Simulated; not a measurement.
System: BeH, charge 0, doublet. BeH (SMILES [BeH], doublet).
B3LYP-D3(BJ)/def2-TZVP minimum from the program:
```xyz
2

Be     0.0000     0.0000    -0.2695
H      0.0000     0.0000     1.0779
```
Charge 0, spin multiplicity 2.

Total energies in hartree. Radicals and triplets start from unrestricted determinants; spin-orbit coupling is neglected. Correlated methods leave the cores frozen. No relativity. Full CI freezes restricted core orbitals, also for open shells. For partners of very few electrons the exact lower level stands in for a higher one. The restricted determinant of Be ([Be], singlet) is unstable towards broken spin symmetry in at least one set run.

| species | HF/def2-TZVPP | CCSD(T)/def2-TZVPP | HF/def2-QZVPP | CCSD(T)/def2-QZVPP | FCI/def2-QZVPP |
|---|---|---|---|---|---|
| 1: BeH (SMILES [BeH], doublet) | -15.15132 | -15.19318 | -15.15333 | -15.19765 | -15.19787 |
| 2: Be (singlet) | -14.57258 | -14.61767 | -14.57300 | -14.61856 | -14.61856 |
| 3: H (doublet) | -0.49981 | -0.49981 | -0.49998 | -0.49998 | -0.49998 |

**Question.** Work out the enthalpy of formation at 298 K (by atomisation, with harmonic B3LYP-D3(BJ) thermal terms and the atoms' measured values of the G2/97 table; no spin-orbit terms) in kcal/mol: take Hartree-Fock from def2-QZVPP, extrapolate the CCSD(T) correlation energy as X^-3 (X = 3, 4), and add FCI - CCSD(T) in def2-QZVPP. The further terms named in the bracket sum to +0.20975 hartree. 1 hartree = 627.51 kcal/mol.

**Answer.** 
Species 1: correlation (64·(-0.04432) - 27·(-0.04186))/37 = -0.04612; step -0.00022; E1 = -15.15333 + (-0.04612) + (-0.00022) = -15.19967
Species 2: correlation (64·(-0.04556) - 27·(-0.04509))/37 = -0.04590; step +0.00000; E2 = -14.57300 + (-0.04590) + (+0.00000) = -14.61890
Species 3: correlation (64·(0.00000) - 27·(0.00000))/37 = 0.00000; step +0.00000; E3 = -0.49998 + (0.00000) + (+0.00000) = -0.49998
+1·E1 -1·E2 -1·E3 +0.20975 = 0.12896 hartree = 80.9 kcal/mol. Measured: 81.7 kcal/mol, 341.8 kJ/mol (G2/97 table in ASE (Curtiss et al.)). The composite differs from it by -0.8 kcal/mol; core, relativistic and spin-orbit terms are not in it.
